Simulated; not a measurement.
Results of PBEsol (PAW) for antifluorite Mg2Ge.

Total energies, extrapolated to zero smearing (they compare only within this program, potentials and cutoff):

```json
[
 {"system": "antifluorite Mg2Ge, relaxed", "energy (eV/atom)": "-2692.8182"},
 {"system": "hcp Mg", "energy (eV/atom)": "-1912.0521"},
 {"system": "diamond-structure Ge", "energy (eV/atom)": "-4253.4964"}
]
```

Problem. Work out the enthalpy of formation per atom.

Solution. ΔH_f ≈ ΔE = -2692.8182 − [2 × (-1912.0521) + 1 × (-4253.4964)]/3 = -0.285 eV/atom (0 K, no vibrations). The reference value is -0.398 ± 0.006 eV/atom (measured, 298 K, copied from a table, unchecked, not corrected to a static lattice; as tabulated in Wang et al. (2021), doi:10.1038/s41598-021-94550-5), a difference of +0.113 eV/atom.

The PAW data were made under PBE.

The program is an electronic-structure code.
